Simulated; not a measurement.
**PH (triplet): from Hartree-Fock to the top rungs at distance P1–H2 = 1.303 Å, aug-cc-pVDZ**

How much of the correlation energy of PH (triplet) does each wave-function method recover here?

Program: an electronic-structure code, Gaussian basis. Level of theory: aug-cc-pVDZ, core rule «outside noble gas», up to 5 orbitals frozen. These are calculated values, not measurements.

The runs, in order: UHF; CCSD(T) on ROHF; CCSD(T) on UHF; BCCD(T) on ROHF; CISD; CCSDT(Q) on ROHF; CCSDT(Q) on UHF; CASSCF and MRCISD+Q, 4 electrons in 4 orbitals; CASSCF and NEVPT2, 4 electrons in 4 orbitals; CASSCF and MRCISD+Q, 6 electrons in 5 orbitals; CASSCF and NEVPT4(SD), 6 electrons in 5 orbitals; CASSCF and NEVPT2, 6 electrons in 5 orbitals; Full CI.

19 further runs of the same task are left out: 1 for a known fault of the program, 16 that didn't finish, 2 set aside as unsound or not needed.

### 1 The geometry

The geometry derives from a PBE0/def2-TZVP stationary point (not a proven minimum). One bond is set to the value named and the two fragments are kept rigid.

2 atoms, charge 0, spin multiplicity 3.

Atoms are counted from 1 here; the program's logs count them from 0.

Bond lengths: P1–H2 1.303 Å.

In the tables R marks a restricted open-shell determinant and U an unrestricted one; 'pair' is the active space of 4 electrons in 4 orbitals; 'valence' is the active space of 6 electrons in 5 orbitals; energies count from the table's Hartree-Fock row.

### 2 UHF

in.yaml reads:

```yaml
crystal:
  periodic: [false, false, false]
  atoms:
    - {symbol: P, position_ang: [0.000000, 0.000000, 0.000000]}
    - {symbol: H, position_ang: [0.000000, 0.000000, 1.303000]}
basis:
  gaussian: {orbitals: aug-cc-pVDZ}
magnetization: {spin_polarized: true, initial_magnetization: 2}
hamiltonian: {xc: hf}
output: {orbitals: {seedname: orbitals}}
```

On the command line:

```bash
dft run in.yaml --threads 1 --pin off --events-out ev --progress --plain --max-ram 2393MiB
```

Standard output:

```text
Functional definition: HF
  name "HF"
  cite "Fock, Z. Phys. 61, 126 (1930) doi:10.1007/BF01340294"
  parent pbe
  exchange = exact_x
  correlation = 0
365 factors; integrals over basis functions are off by at most 6.5e-4 eV
mean field evaluation 1: about -9286.3208 eV, gradient 5.5e0 eV
mean field evaluation 2: about -9286.3210 eV, gradient 5.5e0 eV
mean field evaluation 4: about -9286.7154 eV, gradient 5.2e-1 eV
mean field evaluation 8: about -9286.7212 eV, gradient 1.2e-3 eV
mean field -9286.72122989 eV, -341.2807104327 hartree, gradient 1.3e-5 eV, S^2 2.024761; 0 other end points of the search recorded, 0 dependent functions left out
reference -9286.72122989 eV, -341.2807104327 hartree; 9, 7 occupied and 27, 29 virtual orbitals, 365 factors
Total energy: -9286.72122989 eV, -341.2807104327 hartree
```

Wall time 0.52 s (1 thread of Intel Xeon at 2.50GHz, shared host).

From the report: ⟨S²⟩ of the determinant 2.025 (pure triplet: 2.00).

### 3 CCSD(T) on ROHF

in.yaml reads:

```yaml
crystal:
  periodic: [false, false, false]
  atoms:
    - {symbol: P, position_ang: [0.000000, 0.000000, 0.000000]}
    - {symbol: H, position_ang: [0.000000, 0.000000, 1.303000]}
basis:
  gaussian: {orbitals: aug-cc-pVDZ}
magnetization: {spin_polarized: false, initial_magnetization: 2}
correlation: {method: ccsd_t, electrons: outside_noble_gas}
output: {forces: true}
```

Launched as before.

Standard output, shortened:

```text
Functional definition: HF
  name "HF"
  cite "Fock, Z. Phys. 61, 126 (1930) doi:10.1007/BF01340294"
  parent pbe
[...]
365 factors; integrals over basis functions are off by at most 6.5e-4 eV
[...]
mean field -9286.54073996 eV, -341.2740775500 hartree, gradient 1.8e-6 eV, S^2 2.000000; 0 other end points of the search recorded, 0 dependent functions left out
5 core orbitals not correlated: weight in the atoms' cores, before any rotation towards them, 1.000 or more for the frozen orbitals, at most 0.000 for the correlated occupied ones
reference -9286.54073996 eV, -341.2740775500 hartree; 4, 2 occupied and 27, 29 virtual orbitals, 365 factors
second order -2.43737035 eV of doubles, -0.09582664 eV of singles
cycle   1  -2.98706195 eV  change   -4.5e-1 eV  update   4.7e-2
[...]
cycle  10  -3.12623014 eV  change   -7.0e-7 eV  update   5.1e-7
perturbative correction -0.06973340 eV, -0.0025626552 hartree
[...]
Total energy: -9289.73670350 eV, -341.3915270438 hartree
Atom 0 at     0.000000     0.000000     0.000000 Å, force     0.000000     0.000000    -3.962283 eV/Å
Atom 1 at     0.000000     0.000000     1.303000 Å, force    -0.000000    -0.000000     3.962283 eV/Å
Dipole moment:    -0.000000    -0.000000     0.121513 e Å
```

Wall time 2.4 s (1 thread of Intel Xeon at 2.50GHz, shared host).

From the report: correlation -3.1960 eV; T1 0.020; largest double amplitude 0.05.

### 4 CCSD(T) on UHF

Changes to in.yaml since step 3:

```diff
@@ -7,3 +7,3 @@
   gaussian: {orbitals: aug-cc-pVDZ}
-magnetization: {spin_polarized: false, initial_magnetization: 2}
+magnetization: {spin_polarized: true, initial_magnetization: 2}
 correlation: {method: ccsd_t, electrons: outside_noble_gas}
```

Launched as before.

Standard output, shortened:

```text
Functional definition: HF
  name "HF"
  cite "Fock, Z. Phys. 61, 126 (1930) doi:10.1007/BF01340294"
  parent pbe
[...]
365 factors; integrals over basis functions are off by at most 6.5e-4 eV
[...]
mean field -9286.72122989 eV, -341.2807104327 hartree, gradient 2.9e-6 eV, S^2 2.024761; 0 other end points of the search recorded, 0 dependent functions left out
5 core orbitals not correlated: weight in the atoms' cores, before any rotation towards them, 1.000 or more for the frozen orbitals, at most 0.000 for the correlated occupied ones
reference -9286.72122989 eV, -341.2807104327 hartree; 4, 2 occupied and 27, 29 virtual orbitals, 365 factors
second order -2.32338448 eV of doubles, -0.00000000 eV of singles
cycle   1  -2.77432667 eV  change   -4.5e-1 eV  update   5.2e-2
[...]
cycle  11  -2.95006707 eV  change   -2.8e-7 eV  update   5.5e-7
perturbative correction -0.06622199 eV, -0.0024336132 hartree
[...]
Total energy: -9289.73751895 eV, -341.3915570110 hartree
Atom 0 at     0.000000     0.000000     0.000000 Å, force    -0.000000    -0.000000    -3.961750 eV/Å
Atom 1 at     0.000000     0.000000     1.303000 Å, force     0.000000     0.000000     3.961750 eV/Å
Dipole moment:     0.000000     0.000000     0.121605 e Å
```

Run time: 2.7 s. Hardware: 1 thread of Intel Xeon at 2.50GHz, shared host.

From the report: ⟨S²⟩ of the determinant 2.025 (pure triplet: 2.00); correlation -3.0163 eV; T1 0.016; largest double amplitude 0.05.

### 5 BCCD(T) on ROHF

in.yaml reads:

```yaml
crystal:
  periodic: [false, false, false]
  atoms:
    - {symbol: P, position_ang: [0.000000, 0.000000, 0.000000]}
    - {symbol: H, position_ang: [0.000000, 0.000000, 1.303000]}
basis:
  gaussian: {orbitals: aug-cc-pVDZ}
magnetization: {spin_polarized: false, initial_magnetization: 2}
correlation: {method: bccd_t, electrons: outside_noble_gas}
```

Launched as before.

Standard output, shortened:

```text
Functional definition: HF
  name "HF"
  cite "Fock, Z. Phys. 61, 126 (1930) doi:10.1007/BF01340294"
  parent pbe
[...]
365 factors; integrals over basis functions are off by at most 6.5e-4 eV
[...]
mean field -9286.54073996 eV, -341.2740775500 hartree, gradient 1.8e-6 eV, S^2 2.000000; 0 other end points of the search recorded, 0 dependent functions left out
5 core orbitals not correlated: weight in the atoms' cores, before any rotation towards them, 1.000 or more for the frozen orbitals, at most 0.000 for the correlated occupied ones
reference -9286.54073996 eV, -341.2740775500 hartree; 4, 2 occupied and 27, 29 virtual orbitals, 365 factors
second order -2.43737035 eV of doubles, -0.09582664 eV of singles
cycle   1  -2.99572789 eV  change   -4.6e-1 eV  update   4.7e-2
[...]
cycle   9  -3.12764307 eV  change    2.9e-6 eV  update   2.7e-6
perturbative correction -0.06864315 eV, -0.0025225892 hartree
Total energy: -9289.73702618 eV, -341.3915389021 hartree
```

Wall time 1.7 s (1 thread of Intel Xeon at 2.50GHz, shared host).

From the report: correlation -3.1963 eV; largest double amplitude 0.05.

### 6 CISD

Changes to in.yaml since step 5:

```diff
@@ -8,2 +8,2 @@
 magnetization: {spin_polarized: false, initial_magnetization: 2}
-correlation: {method: bccd_t, electrons: outside_noble_gas}
+correlation: {active_space: {ras: {orbitals: [2, 2, 27], electrons: 6, max_holes: 2, max_particles: 2}, fixed_orbitals: true}}
```

Same command.

Standard output:

```text
Functional definition: HF
  name "HF"
  cite "Fock, Z. Phys. 61, 126 (1930) doi:10.1007/BF01340294"
  parent pbe
  exchange = exact_x
  correlation = 0
365 factors; integrals over basis functions are off by at most 6.5e-4 eV
mean field evaluation 1: about -9286.2298 eV, gradient 6.1e0 eV
mean field evaluation 2: about -9286.2299 eV, gradient 6.1e0 eV
mean field evaluation 4: about -9286.5381 eV, gradient 5.4e-1 eV
mean field evaluation 8: about -9286.5407 eV, gradient 9.2e-5 eV
mean field -9286.54073996 eV, -341.2740775500 hartree, gradient 1.8e-6 eV, S^2 2.000000; 0 other end points of the search recorded, 0 dependent functions left out
reference -9286.54073996 eV, -341.2740775500 hartree; 9, 7 occupied and 27, 29 virtual orbitals, 365 factors
state -9289.58421556 eV, -341.3859232157 hartree
Total energy: -9289.58421556 eV, -341.3859232157 hartree
```

It took 1.9 s on 1 thread of Intel Xeon at 2.50GHz, shared host.

From the report: 7,600 determinants.

### 7 CCSDT(Q) on ROHF

Changes to in.yaml since step 6:

```diff
@@ -8,2 +8,2 @@
 magnetization: {spin_polarized: false, initial_magnetization: 2}
-correlation: {active_space: {ras: {orbitals: [2, 2, 27], electrons: 6, max_holes: 2, max_particles: 2}, fixed_orbitals: true}}
+correlation: {method: ccsdt_q, electrons: outside_noble_gas}
```

Same command.

Standard output, shortened:

```text
Functional definition: HF
  name "HF"
  cite "Fock, Z. Phys. 61, 126 (1930) doi:10.1007/BF01340294"
  parent pbe
[...]
589 factors; integrals over basis functions are off by at most 1.7e-7 eV
[...]
mean field -9286.54074494 eV, -341.2740777332 hartree, gradient 1.9e-6 eV, S^2 2.000000; 0 other end points of the search recorded, 0 dependent functions left out
5 core orbitals not correlated: weight in the atoms' cores, before any rotation towards them, 1.000 or more for the frozen orbitals, at most 0.000 for the correlated occupied ones
reference -9286.54074494 eV, -341.2740777332 hartree; 4, 2 occupied and 27, 29 virtual orbitals, 589 factors
second order -2.43737466 eV of doubles, -0.09582662 eV of singles
cycle   1  -2.98706183 eV  change   -4.5e-1 eV  update   5.2e-2
[...]
cycle  13  -3.21208354 eV  change    2.1e-8 eV  update   5.1e-7
perturbative correction -0.00278194 eV, -0.0001022343 hartree
Total energy: -9289.75561042 eV, -341.3922218605 hartree
```

It took 7.5 s on 1 thread of Intel Xeon at 2.50GHz, shared host.

From the report: correlation -3.2149 eV; T1 0.020; largest double amplitude 0.06.

### 8 CCSDT(Q) on UHF

Changes to in.yaml since step 7:

```diff
@@ -7,3 +7,3 @@
   gaussian: {orbitals: aug-cc-pVDZ}
-magnetization: {spin_polarized: false, initial_magnetization: 2}
+magnetization: {spin_polarized: true, initial_magnetization: 2}
 correlation: {method: ccsdt_q, electrons: outside_noble_gas}
```

Launched as before.

Standard output, shortened:

```text
Functional definition: HF
  name "HF"
  cite "Fock, Z. Phys. 61, 126 (1930) doi:10.1007/BF01340294"
  parent pbe
[...]
589 factors; integrals over basis functions are off by at most 1.7e-7 eV
[...]
mean field -9286.72123492 eV, -341.2807106176 hartree, gradient 2.9e-6 eV, S^2 2.024761; 0 other end points of the search recorded, 0 dependent functions left out
5 core orbitals not correlated: weight in the atoms' cores, before any rotation towards them, 1.000 or more for the frozen orbitals, at most 0.000 for the correlated occupied ones
reference -9286.72123492 eV, -341.2807106176 hartree; 4, 2 occupied and 27, 29 virtual orbitals, 589 factors
second order -2.32338863 eV of doubles, -0.00000000 eV of singles
cycle   1  -2.77432650 eV  change   -4.5e-1 eV  update   5.6e-2
[...]
cycle  15  -3.03214211 eV  change    9.9e-8 eV  update   1.3e-7
perturbative correction -0.00252900 eV, -0.0000929389 hartree
Total energy: -9289.75590602 eV, -341.3922327237 hartree
```

Run time: 7.5 s. Hardware: 1 thread of Intel Xeon at 2.50GHz, shared host.

From the report: ⟨S²⟩ of the determinant 2.025 (pure triplet: 2.00); correlation -3.0347 eV; T1 0.016; largest double amplitude 0.06.

### 9 CASSCF and MRCISD+Q, 4 electrons in 4 orbitals

in.yaml reads:

```yaml
crystal:
  periodic: [false, false, false]
  atoms:
    - {symbol: P, position_ang: [0.000000, 0.000000, 0.000000]}
    - {symbol: H, position_ang: [0.000000, 0.000000, 1.303000]}
basis:
  gaussian: {orbitals: aug-cc-pVDZ}
magnetization: {spin_polarized: false, initial_magnetization: 2}
correlation: {method: fic_mrcisd_q, electrons: outside_noble_gas, active_space: {window: {electrons: 4, orbitals: 4}}}
```

Same command.

Standard output, shortened:

```text
Functional definition: HF
  name "HF"
  cite "Fock, Z. Phys. 61, 126 (1930) doi:10.1007/BF01340294"
  parent pbe
[...]
365 factors; integrals over basis functions are off by at most 6.5e-4 eV
[...]
mean field -9286.54073996 eV, -341.2740775500 hartree, gradient 1.8e-6 eV, S^2 2.000000; 0 other end points of the search recorded, 0 dependent functions left out
reference -9286.54073996 eV, -341.2740775500 hartree; 9, 7 occupied and 27, 29 virtual orbitals, 365 factors
state -9286.93546496 eV, -341.2885834264 hartree
contracted CI cycle   1: correlation 0.00000000 eV, 0.0000000000 hartree, residual 1.18e1 eV
contracted CI cycle   2: correlation -2.53262874 eV, -0.0930723895 hartree, residual 2.18e0 eV
contracted CI cycle   3: correlation -2.63408718 eV, -0.0968009183 hartree, residual 6.05e-1 eV
contracted CI cycle   4: correlation -2.64175457 eV, -0.0970826898 hartree, residual 1.70e-1 eV
[...]
contracted CI cycle   3: correlation -2.66903991 eV, -0.0980854077 hartree, residual 6.71e-1 eV
contracted CI cycle   4: correlation -2.67841013 eV, -0.0984297569 hartree, residual 2.33e-1 eV
contracted CI cycle   5: correlation -2.67956785 eV, -0.0984723022 hartree, residual 7.78e-2 eV
contracted CI cycle   6: correlation -2.67969104 eV, -0.0984768293 hartree, residual 2.51e-2 eV
contracted CI cycle   7: correlation -2.67970351 eV, -0.0984772876 hartree, residual 7.92e-3 eV
contracted CI cycle   8: correlation -2.67970470 eV, -0.0984773312 hartree, residual 2.66e-3 eV
contracted CI cycle   9: correlation -2.67970482 eV, -0.0984773357 hartree, residual 7.19e-4 eV
state -9286.92981844 eV, -341.2883759207 hartree; corrected -9289.78058086 eV, -341.3931395073 hartree
state -9286.92981844 eV, -341.2883759207 hartree; corrected -9289.78058086 eV, -341.3931395073 hartree
WARN: the results are in doubt because another end's mean lies 0.006 eV lower, and its corrected mean 0.042 eV higher
Total energy: -9289.78058086 eV, -341.3931395073 hartree
In doubt: another end's mean lies 0.006 eV lower, and its corrected mean 0.042 eV higher
```

Wall time 2.9 s (1 thread of Intel Xeon at 2.50GHz, shared host).

From the report: 10 determinants; active occupations 1.98, 1.00, 1.00, 0.02. The program marks this result as in doubt; its last lines say why.

(Continued in part 2 of 2.)
